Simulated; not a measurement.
## Computed properties of SiC

SiC:
```
SiC
1.0
    3.07127     0.00000     0.00000
   -1.53563     2.65979     0.00000
    0.00000     0.00000     5.03641
Si C
2 2
Direct
  0.33333   0.66667   0.49948
  0.66667   0.33333   0.99948
  0.33333   0.66667   0.87552
  0.66667   0.33333   0.37552
```

Space group P6_3mc (No. 186), wurtzite; conventional cell a = b = 3.071 Å, c = 5.036 Å, α = β = 90.00°, γ = 120.00°.

Method: HSE06 (plane waves, PAW). The cell and atoms are relaxed at this level. Other levels are named where they apply.

Cell and energy:

```
Item                  Value
---------------  ----------
Volume per atom    10.29 Å³
Density          3.24 g/cm³
```

Electronic structure:

```
Property                                                       Result
----------------------------------------  ---------------------------
Band gap                                           3.17 eV (indirect)
Valence-band maximum                                             at Γ
Conduction-band minimum                   at K (2 equivalent valleys)
Smallest direct gap on the standard path                      5.07 eV
```

Mechanics:

```
Item                                  Value
----------------------------------  -------
Bulk modulus (Birch–Murnaghan fit)  233 GPa
Pressure derivative B′                  3.8
```

Charges:

```
Property                    Result
-------------  -------------------
Bader charges  Si +2.86, C -2.86 e
```

Measured values beside these (the calculation is for a static lattice, so differences also hold thermal and zero-point effects unless the basis says static lattice):

| quantity | measured | HSE06 | basis and source |
|---|---|---|---|
| gap (eV) | 3.33 | 3.17 | temperature not stated; as given in Daiki Deguchi, Kazunori Sato, Hiori Kino et al., Japanese Journal of Applied Physics (2016), arXiv:1512.06930 |
| a (Å) | 3.076 | 3.071 | room temperature; as given in Beate Paulus, Fa-Jian Shi, Hermann Stoll, Journal of Physics Condensed Matter (1997), arXiv:cond-mat/9701136 |
| c (Å) | 5.048 | 5.036 | room temperature; as given in Beate Paulus, Fa-Jian Shi, Hermann Stoll, Journal of Physics Condensed Matter (1997), arXiv:cond-mat/9701136 |

The HSE06 relaxation kept the symmetry of its start. The hybrid was solved on a coarse mesh, the path and, where they were found, the r²SCAN edge points; its band edges are the extreme levels among these.

Potentials: the earlier of the program's two PAW sets. The files were generated under PBE; for other functionals the program regenerates the frozen cores, and for LDA and PBEsol the local potential too.
